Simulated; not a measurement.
# C5H10: one molecule under many settings

Aim: run C5H10 under a spread of inputs, and see what each costs and gives.

Program: an electronic-structure code, Gaussian basis. Level of theory: the settings change from run to run. These are calculated values, not measurements.

### Step 1. The molecule

An earlier PBE0-D4 in a triple-zeta def2 set relaxation fixed the geometry.

SMILES `C/C=C/CC`, 15 atoms, charge 0, spin multiplicity 1.

Atoms are counted from 1 here; the program's logs count them from 0.

Bond lengths: C1–C2 1.490 Å, C1–H6 1.092 Å, C1–H7 1.095 Å, C1–H8 1.095 Å, C2–C3 1.327 Å, C2–H9 1.090 Å, C3–C4 1.492 Å, C3–H10 1.091 Å, C4–C5 1.525 Å, C4–H11 1.097 Å, C4–H12 1.094 Å, C5–H13 1.093 Å, C5–H14 1.093 Å, C5–H15 1.093 Å. Angles: C2–C1–H6 111.4°, C2–C1–H7 111.2°, C2–C1–H8 111.2°, H6–C1–H7 108.1°, H6–C1–H8 108.1°, H7–C1–H8 106.6°, C1–C2–C3 125.2°, C1–C2–H9 116.4°, C3–C2–H9 118.3°, C2–C3–C4 125.3°, C2–C3–H10 118.6°, C4–C3–H10 116.1°, C3–C4–C5 112.6°, C3–C4–H11 109.3°, C3–C4–H12 109.4°, C5–C4–H11 108.8°, C5–C4–H12 110.0°, H11–C4–H12 106.5° and more.

Coordinates:

```xyz
15
C5H10
C    -0.8614   -2.1264    1.1450
C     0.0706   -1.1989    0.4443
C    -0.2957   -0.1537   -0.2872
C     0.6373    0.7821   -0.9808
C     0.4979    2.2189   -0.4902
H    -1.9025   -1.8341    0.9937
H    -0.6660   -2.1462    2.2220
H    -0.7413   -3.1542    0.7871
H     1.1348   -1.4106    0.5475
H    -1.3596    0.0647   -0.3901
H     0.4415    0.7561   -2.0600
H     1.6669    0.4374   -0.8436
H    -0.5238    2.5834   -0.6267
H     1.1664    2.8900   -1.0348
H     0.7350    2.2913    0.5738
```

### Step 2. PBE/cc-pVTZ

This run has coordinates scaled by 1.25, D3(BJ) dispersion.

File in.yaml:

```yaml
crystal:
  periodic: [false, false, false]
  atoms:
    - {symbol: C, position_ang: [-1.076770, -2.657978, 1.431226]}
    - {symbol: C, position_ang: [0.088272, -1.498586, 0.555370]}
    - {symbol: C, position_ang: [-0.369651, -0.192106, -0.359049]}
    - {symbol: C, position_ang: [0.796569, 0.977681, -1.225978]}
    - {symbol: C, position_ang: [0.622436, 2.773643, -0.612757]}
    - {symbol: H, position_ang: [-2.378184, -2.292582, 1.242180]}
    - {symbol: H, position_ang: [-0.832538, -2.682689, 2.777515]}
    - {symbol: H, position_ang: [-0.926593, -3.942703, 0.983864]}
    - {symbol: H, position_ang: [1.418470, -1.763282, 0.684314]}
    - {symbol: H, position_ang: [-1.699457, 0.080880, -0.487626]}
    - {symbol: H, position_ang: [0.551898, 0.945093, -2.575032]}
    - {symbol: H, position_ang: [2.083631, 0.546785, -1.054469]}
    - {symbol: H, position_ang: [-0.654786, 3.229274, -0.783381]}
    - {symbol: H, position_ang: [1.458009, 3.612441, -1.293451]}
    - {symbol: H, position_ang: [0.918708, 2.864140, 0.717272]}
basis:
  gaussian: {orbitals: cc-pVTZ}
hamiltonian: {xc: {name: PBE}, dispersion: d3bj}
output: {forces: true}
```

On the command line:

```sh
$ dft run in.yaml --threads 4 --pin off --events-out ev --progress --plain --max-ram 10444MiB
```

What it wrote:

```text
Functional definition: PBE
  name "PBE"
  cite "Perdew, Burke & Ernzerhof, Phys. Rev. Lett. 77, 3865 (1996) doi:10.1103/PhysRevLett.77.3865"
  parent pbe
  parameter kappa = 0.804
  parameter beta = 0.06672455060314922
  exchange = pbe_x(kappa = kappa, mu = beta*pi^2/3)
  correlation = pbe_c(beta = beta)
1420 factors; their error is unknown
mean field evaluation 1: about -5320.4513 eV, gradient 5.6e1 eV
mean field evaluation 2: about -5295.8849 eV, gradient 1.0e2 eV
mean field evaluation 4: about -5328.3549 eV, gradient 2.1e1 eV
mean field evaluation 8: about -5329.6041 eV, gradient 3.0e-1 eV
mean field evaluation 16: about -5329.5738 eV, gradient 4.5e-3 eV
mean field -5329.57376129 eV, -195.8582232126 hartree, gradient 3.2e-5 eV, S^2 0.000000; 0 other end points of the search recorded, 0 dependent functions left out
the calculation of the forces begins
reference -5329.57382383 eV, -195.8582255109 hartree; 20, 20 occupied and 270, 270 virtual orbitals, 1420 factors
Total energy: -5329.84113298 eV, -195.8680489411 hartree
Atom 0 at    -1.076770    -2.657978     1.431226 Å, force    -0.404139    -0.287128     0.190130 eV/Å
Atom 1 at     0.088272    -1.498586     0.555370 Å, force    -0.433765     2.701013    -1.876607 eV/Å
Atom 2 at    -0.369651    -0.192106    -0.359049 Å, force     0.408802    -2.561290     1.949923 eV/Å
Atom 3 at     0.796569     0.977681    -1.225978 Å, force     0.432920    -0.458801    -0.383955 eV/Å
Atom 4 at     0.622436     2.773643    -0.612757 Å, force    -0.207420     0.647304     0.406018 eV/Å
Atom 5 at    -2.378184    -2.292582     1.242180 Å, force     4.139195    -1.031744     0.510358 eV/Å
Atom 6 at    -0.832538    -2.682689     2.777515 Å, force    -0.637948     0.221355    -4.202394 eV/Å
Atom 7 at    -0.926593    -3.942703     0.983864 Å, force    -0.357321     4.047240     1.258719 eV/Å
Atom 8 at     1.418470    -1.763282     0.684314 Å, force    -4.223096     0.853457    -0.421029 eV/Å
Atom 9 at    -1.699457     0.080880    -0.487626 Å, force     4.201002    -0.888030     0.433956 eV/Å
Atom 10 at     0.551898     0.945093    -2.575032 Å, force     0.591492     0.115936     4.186353 eV/Å
Atom 11 at     2.083631     0.546785    -1.054469 Å, force    -4.012622     1.341272    -0.380544 eV/Å
Atom 12 at    -0.654786     3.229274    -0.783381 Å, force     3.942978    -1.540812     0.474297 eV/Å
Atom 13 at     1.458009     3.612441    -1.293451 Å, force    -2.536936    -2.740863     2.015693 eV/Å
Atom 14 at     0.918708     2.864140     0.717272 Å, force    -0.903141    -0.418910    -4.160916 eV/Å
Dipole moment:     0.000318     0.004947     0.012658 e Å
```

Run time: 1.4 s. Hardware: 4 threads of Intel Xeon 6975P-C, shared host; peak memory 0.34 GiB.

Largest force 4.329 eV/Å, dipole 0.07 D.

### Step 3. HF/def2-mTZVPP

Options: unrestricted orbitals, atoms shaken by 0.03 Å.

File in.yaml:

```yaml
crystal:
  periodic: [false, false, false]
  atoms:
    - {symbol: C, position_ang: [-0.889442, -2.145061, 1.128912]}
    - {symbol: C, position_ang: [0.100072, -1.230930, 0.461956]}
    - {symbol: C, position_ang: [-0.360891, -0.196262, -0.317214]}
    - {symbol: C, position_ang: [0.660336, 0.769636, -0.927839]}
    - {symbol: C, position_ang: [0.528510, 2.209688, -0.518411]}
    - {symbol: H, position_ang: [-1.886017, -1.874860, 0.998386]}
    - {symbol: H, position_ang: [-0.704310, -2.139036, 2.184463]}
    - {symbol: H, position_ang: [-0.713087, -3.124249, 0.792585]}
    - {symbol: H, position_ang: [1.108004, -1.417937, 0.516310]}
    - {symbol: H, position_ang: [-1.322058, 0.061494, -0.388636]}
    - {symbol: H, position_ang: [0.426546, 0.802334, -2.037849]}
    - {symbol: H, position_ang: [1.675545, 0.396411, -0.753078]}
    - {symbol: H, position_ang: [-0.561266, 2.570831, -0.600927]}
    - {symbol: H, position_ang: [1.159509, 2.898222, -1.020440]}
    - {symbol: H, position_ang: [0.730898, 2.231331, 0.650603]}
basis:
  gaussian: {orbitals: def2-mTZVPP}
magnetization: {spin_polarized: true, initial_magnetization: 0}
hamiltonian: {xc: {name: HF}}
output: {forces: true}
```

Same command.

What it wrote:

```text
Functional definition: HF
  name "HF"
  cite "Fock, Z. Phys. 61, 126 (1930) doi:10.1007/BF01340294"
  parent pbe
  exchange = exact_x
  correlation = 0
1359 factors; integrals over basis functions are off by at most 1.4e-3 eV
mean field evaluation 1: about -5307.4550 eV, gradient 2.5e1 eV
mean field evaluation 2: about -5307.4648 eV, gradient 2.5e1 eV
mean field evaluation 4: about -5310.9219 eV, gradient 2.4e0 eV
mean field evaluation 8: about -5310.9620 eV, gradient 1.9e-4 eV
mean field evaluation 16: about -5310.9727 eV, gradient 3.2e-3 eV
mean field evaluation 32: about -5309.4726 eV, gradient 7.2e0 eV
mean field evaluation 64: about -5310.9620 eV, gradient 1.9e-4 eV
mean field -5310.97267525 eV, -195.1746459089 hartree, gradient 4.2e-6 eV, S^2 0.114150; 2 other end points of the search recorded, 0 dependent functions left out
the calculation of the forces begins
reference -5310.97267525 eV, -195.1746459089 hartree; 20, 20 occupied and 125, 125 virtual orbitals, 1359 factors
Total energy: -5310.97267525 eV, -195.1746459089 hartree
Atom 0 at    -0.889442    -2.145061     1.128912 Å, force     2.193912     0.395701     0.744093 eV/Å
Atom 1 at     0.100072    -1.230930     0.461956 Å, force    -4.603469     2.415292    -2.111418 eV/Å
Atom 2 at    -0.360891    -0.196262    -0.317214 Å, force     6.409412    -1.380582     2.096234 eV/Å
Atom 3 at     0.660336     0.769636    -0.927839 Å, force    -1.068227    -0.619209    -2.568314 eV/Å
Atom 4 at     0.528510     2.209688    -0.518411 Å, force    -2.359842     0.197249     4.424963 eV/Å
Atom 5 at    -1.886017    -1.874860     0.998386 Å, force    -1.492036     0.515384    -0.568587 eV/Å
Atom 6 at    -0.704310    -2.139036     2.184463 Å, force     0.060608    -0.147856     0.646947 eV/Å
Atom 7 at    -0.713087    -3.124249     0.792585 Å, force    -0.124902    -1.421494    -0.372032 eV/Å
Atom 8 at     1.108004    -1.417937     0.516310 Å, force     2.021248    -0.443561     0.315848 eV/Å
Atom 9 at    -1.322058     0.061494    -0.388636 Å, force    -3.656422     0.589048    -0.293246 eV/Å
Atom 10 at     0.426546     0.802334    -2.037849 Å, force     0.838453    -0.523994     1.079044 eV/Å
Atom 11 at     1.675545     0.396411    -0.753078 Å, force    -0.431091     0.184629    -0.312901 eV/Å
Atom 12 at    -0.561266     2.570831    -0.600927 Å, force     1.839816    -0.564949    -0.126068 eV/Å
Atom 13 at     1.159509     2.898222    -1.020440 Å, force     0.587517     0.322011    -0.394477 eV/Å
Atom 14 at     0.730898     2.231331     0.650603 Å, force    -0.214978     0.482331    -2.560086 eV/Å
Dipole moment:    -0.005360    -0.022655     0.018282 e Å
```

Run time: 2.7 s. Hardware: 4 threads of Intel Xeon 6975P-C, shared host; peak memory 0.37 GiB.

Largest force 6.883 eV/Å, dipole 0.14 D, ⟨S²⟩ 0.114. The spin excess of 0.11 shows a contaminated determinant.

### Step 4. BLYP/def2-SVPD

Set apart from the defaults: atoms shaken by 0.08 Å, D4 dispersion.

File in.yaml:

```yaml
crystal:
  periodic: [false, false, false]
  atoms:
    - {symbol: C, position_ang: [-0.815507, -2.076928, 1.033304]}
    - {symbol: C, position_ang: [-0.016313, -1.286724, 0.663341]}
    - {symbol: C, position_ang: [-0.315727, -0.219155, -0.294962]}
    - {symbol: C, position_ang: [0.477943, 0.825905, -1.001388]}
    - {symbol: C, position_ang: [0.403094, 2.226512, -0.514240]}
    - {symbol: H, position_ang: [-1.881564, -1.920544, 0.966745]}
    - {symbol: H, position_ang: [-0.742155, -2.240210, 2.007741]}
    - {symbol: H, position_ang: [-0.858826, -3.179608, 0.801246]}
    - {symbol: H, position_ang: [1.111161, -1.404311, 0.513331]}
    - {symbol: H, position_ang: [-1.365907, -0.054631, -0.496884]}
    - {symbol: H, position_ang: [0.396392, 0.793736, -2.041013]}
    - {symbol: H, position_ang: [1.734357, 0.319186, -0.677528]}
    - {symbol: H, position_ang: [-0.445833, 2.704466, -0.542304]}
    - {symbol: H, position_ang: [1.258996, 2.944925, -1.015462]}
    - {symbol: H, position_ang: [0.556222, 2.252995, 0.535377]}
basis:
  gaussian: {orbitals: def2-SVPD}
hamiltonian: {xc: {name: BLYP}, dispersion: d4}
```

Launched as before.

What it wrote:

```text
Functional definition: BLYP
  name "BLYP"
  cite "Becke, Phys. Rev. A 38, 3098 (1988) doi:10.1103/PhysRevA.38.3098"
  cite "Lee, Yang & Parr, Phys. Rev. B 37, 785 (1988) doi:10.1103/PhysRevB.37.785"
  parameter beta = 0.0042
  parameter a = 0.04918
  parameter b = 0.132
  parameter c = 0.2533
  parameter d = 0.349
  exchange = b88_x(beta = beta)
  correlation = lyp_c(a = a, b = b, c = c, d = d)
1485 factors; their error is unknown
mean field evaluation 1: about -5315.0479 eV, gradient 8.9e1 eV
mean field evaluation 2: about -5270.8986 eV, gradient 1.5e2 eV
mean field evaluation 4: about -5335.2606 eV, gradient 1.1e1 eV
mean field evaluation 8: about -5335.5397 eV, gradient 1.2e-1 eV
mean field evaluation 16: about -5335.4541 eV, gradient 2.9e-4 eV
mean field -5335.45405633 eV, -196.0743200696 hartree, gradient 4.5e-5 eV, S^2 0.000000; 0 other end points of the search recorded, 0 dependent functions left out
reference -5335.45447643 eV, -196.0743355080 hartree; 20, 20 occupied and 160, 160 virtual orbitals, 1485 factors
Total energy: -5336.03545182 eV, -196.0956859598 hartree
```

Run time: 1.1 s. Hardware: 4 threads of Intel Xeon 6975P-C, shared host.

### Step 5. MP2/cc-pVTZ-DK

This run has multiplicity 3, high accuracy, the search for lower states set to light.

File in.yaml:

```yaml
crystal:
  periodic: [false, false, false]
  atoms:
    - {symbol: C, position_ang: [-0.861416, -2.126382, 1.144981]}
    - {symbol: C, position_ang: [0.070618, -1.198869, 0.444296]}
    - {symbol: C, position_ang: [-0.295721, -0.153685, -0.287239]}
    - {symbol: C, position_ang: [0.637256, 0.782145, -0.980783]}
    - {symbol: C, position_ang: [0.497948, 2.218915, -0.490206]}
    - {symbol: H, position_ang: [-1.902548, -1.834066, 0.993744]}
    - {symbol: H, position_ang: [-0.666031, -2.146151, 2.222012]}
    - {symbol: H, position_ang: [-0.741275, -3.154162, 0.787091]}
    - {symbol: H, position_ang: [1.134776, -1.410626, 0.547451]}
    - {symbol: H, position_ang: [-1.359566, 0.064704, -0.390101]}
    - {symbol: H, position_ang: [0.441519, 0.756074, -2.060026]}
    - {symbol: H, position_ang: [1.666905, 0.437428, -0.843575]}
    - {symbol: H, position_ang: [-0.523829, 2.583420, -0.626705]}
    - {symbol: H, position_ang: [1.166407, 2.889953, -1.034761]}
    - {symbol: H, position_ang: [0.734966, 2.291312, 0.573818]}
basis:
  gaussian: {orbitals: cc-pVTZ-DK}
magnetization: {spin_polarized: true, initial_magnetization: 2}
hamiltonian: {xc: {name: HF}}
correlation: {method: mp2}
accuracy: high
scf: {lower_state_search: light}
output: {forces: true}
```

The command is unchanged.

What it wrote:

```text
Functional definition: HF
  name "HF"
  cite "Fock, Z. Phys. 61, 126 (1930) doi:10.1007/BF01340294"
  parent pbe
  exchange = exact_x
  correlation = 0
5318 factors; integrals over basis functions are off by at most 1.7e-8 eV
mean field evaluation 1: about -5305.4220 eV, gradient 2.7e1 eV
mean field evaluation 2: about -5305.4250 eV, gradient 2.7e1 eV
mean field evaluation 4: about -5310.3326 eV, gradient 3.6e0 eV
mean field evaluation 8: about -5310.5081 eV, gradient 1.7e-1 eV
mean field -5310.50862689 eV, -195.1575924461 hartree, gradient 2.2e-8 eV, S^2 2.023757; 0 other end points of the search recorded, 0 dependent functions left out
5 core orbitals not correlated: weight in the atoms' cores, before any rotation towards them, 1.000 or more for the frozen orbitals, at most 0.000 for the correlated occupied ones
reference -5310.50862689 eV, -195.1575924461 hartree; 16, 14 occupied and 269, 271 virtual orbitals, 5318 factors
second order -22.10647751 eV of doubles, -0.00000000 eV of singles
the calculation of the forces begins
mean field evaluation 16: about -5310.5086 eV, gradient 2.2e-8 eV
Total energy: -5332.61510440 eV, -195.9699905102 hartree
Relativity: scalar
Atom 0 at    -0.861416    -2.126382     1.144981 Å, force     0.104162     0.261110    -0.191464 eV/Å
Atom 1 at     0.070618    -1.198869     0.444296 Å, force     3.595935    -8.100494     5.613573 eV/Å
Atom 2 at    -0.295721    -0.153685    -0.287239 Å, force    -3.561886     8.105291    -5.592120 eV/Å
Atom 3 at     0.637256     0.782145    -0.980783 Å, force    -0.122166    -0.523429     0.072767 eV/Å
Atom 4 at     0.497948     2.218915    -0.490206 Å, force    -0.019727     0.380787     0.115438 eV/Å
Atom 5 at    -1.902548    -1.834066     0.993744 Å, force     0.099178    -0.041902     0.026321 eV/Å
Atom 6 at    -0.666031    -2.146151     2.222012 Å, force    -0.074427    -0.049800    -0.014194 eV/Å
Atom 7 at    -0.741275    -3.154162     0.787091 Å, force    -0.074847    -0.008066     0.055278 eV/Å
Atom 8 at     1.134776    -1.410626     0.547451 Å, force    -0.322541    -0.045451     0.055705 eV/Å
Atom 9 at    -1.359566     0.064704    -0.390101 Å, force     0.315830     0.055447    -0.050431 eV/Å
Atom 10 at     0.441519     0.756074    -2.060026 Å, force     0.076240     0.071193     0.009778 eV/Å
Atom 11 at     1.666905     0.437428    -0.843575 Å, force    -0.089234     0.061982    -0.012950 eV/Å
Atom 12 at    -0.523829     2.583420    -0.626705 Å, force     0.134428    -0.099754     0.003226 eV/Å
Atom 13 at     1.166407     2.889953    -1.034761 Å, force    -0.035357    -0.050902     0.038449 eV/Å
Atom 14 at     0.734966     2.291312     0.573818 Å, force    -0.025588    -0.016012    -0.129377 eV/Å
Dipole moment:     0.001155    -0.014724     0.006755 e Å
```

Run time: 51 s. Hardware: 4 threads of Intel Xeon 6975P-C, shared host; peak memory 3 GiB.

Largest force 10.491 eV/Å, dipole 0.08 D, ⟨S²⟩ 2.024.

### Step 6. r2SCANh/def2-mTZVP

Options: the search for lower states set to light.

Edit in.yaml of step 5 so:

```diff
@@ -19,7 +19,4 @@
 basis:
-  gaussian: {orbitals: cc-pVTZ-DK}
-magnetization: {spin_polarized: true, initial_magnetization: 2}
-hamiltonian: {xc: {name: HF}}
-correlation: {method: mp2}
-accuracy: high
+  gaussian: {orbitals: def2-mTZVP}
+hamiltonian: {xc: {name: r2SCANh}}
 scf: {lower_state_search: light}
```

Same command.

What it wrote:

```text
Functional definition: r2SCANh
  name "r2SCANh"
  cite "Bursch, Neugebauer, Ehlert & Grimme, J. Chem. Phys. 156, 134105 (2022) doi:10.1063/5.0086040"
  cite "Furness, Kaplan, Ning, Perdew & Sun, J. Phys. Chem. Lett. 11, 8208 (2020) doi:10.1021/acs.jpclett.0c02405"
  cite "Furness, Kaplan, Ning, Perdew & Sun, J. Phys. Chem. Lett. 11, 9248 (2020) doi:10.1021/acs.jpclett.0c03077"
  parent r2scan
  parameter a = 0.1
  parameter k0 = 0.174
  parameter k1 = 0.065
  parameter a1 = 4.9479
  exchange = (1 - a)*r2scan_x(k0 = k0, k1 = k1, a1 = a1) + a*exact_x
  correlation = r2scan_c
1241 factors; integrals over basis functions are off by at most 1.1e-3 eV
mean field evaluation 1: about -5332.2822 eV, gradient 7.4e1 eV
mean field evaluation 2: about -5327.5205 eV, gradient 8.3e1 eV
mean field evaluation 4: about -5345.4037 eV, gradient 5.6e0 eV
mean field evaluation 8: about -5345.5698 eV, gradient 9.1e-2 eV
mean field evaluation 16: about -5345.5698 eV, gradient 4.8e-5 eV
mean field -5345.56977300 eV, -196.4460658002 hartree, gradient 4.8e-5 eV, S^2 0.000000; 0 other end points of the search recorded, 0 dependent functions left out
the calculation of the forces begins
reference -5345.56978578 eV, -196.4460662700 hartree; 20, 20 occupied and 105, 105 virtual orbitals, 1241 factors
Total energy: -5345.56978578 eV, -196.4460662700 hartree
Atom 0 at    -0.861416    -2.126382     1.144981 Å, force    -0.025238    -0.046248     0.034217 eV/Å
Atom 1 at     0.070618    -1.198869     0.444296 Å, force     0.025685    -0.034477     0.021335 eV/Å
Atom 2 at    -0.295721    -0.153685    -0.287239 Å, force    -0.033873     0.034071    -0.011965 eV/Å
Atom 3 at     0.637256     0.782145    -0.980783 Å, force     0.037984    -0.029393    -0.062375 eV/Å
Atom 4 at     0.497948     2.218915    -0.490206 Å, force    -0.012321     0.075482     0.033572 eV/Å
Atom 5 at    -1.902548    -1.834066     0.993744 Å, force     0.042368    -0.017583     0.009140 eV/Å
Atom 6 at    -0.666031    -2.146151     2.222012 Å, force    -0.014460    -0.004542    -0.035624 eV/Å
Atom 7 at    -0.741275    -3.154162     0.787091 Å, force    -0.009981     0.033806     0.018481 eV/Å
Atom 8 at     1.134776    -1.410626     0.547451 Å, force    -0.009369    -0.014907     0.008422 eV/Å
Atom 9 at    -1.359566     0.064704    -0.390101 Å, force     0.007632     0.012069    -0.007642 eV/Å
Atom 10 at     0.441519     0.756074    -2.060026 Å, force     0.009260     0.006744     0.019153 eV/Å
Atom 11 at     1.666905     0.437428    -0.843575 Å, force    -0.021947     0.014568    -0.007465 eV/Å
Atom 12 at    -0.523829     2.583420    -0.626705 Å, force     0.039389    -0.008980     0.004737 eV/Å
Atom 13 at     1.166407     2.889953    -1.034761 Å, force    -0.024642    -0.019032     0.019126 eV/Å
Atom 14 at     0.734966     2.291312     0.573818 Å, force    -0.010486    -0.001577    -0.043112 eV/Å
Dipole moment:     0.005253    -0.007711     0.005259 e Å
```

It took 1.7 s on 4 threads of Intel Xeon 6975P-C, shared host; peak memory 0.29 GiB.

Largest force 0.084 eV/Å, dipole 0.05 D.

(Part 1 of 2 ends here.)
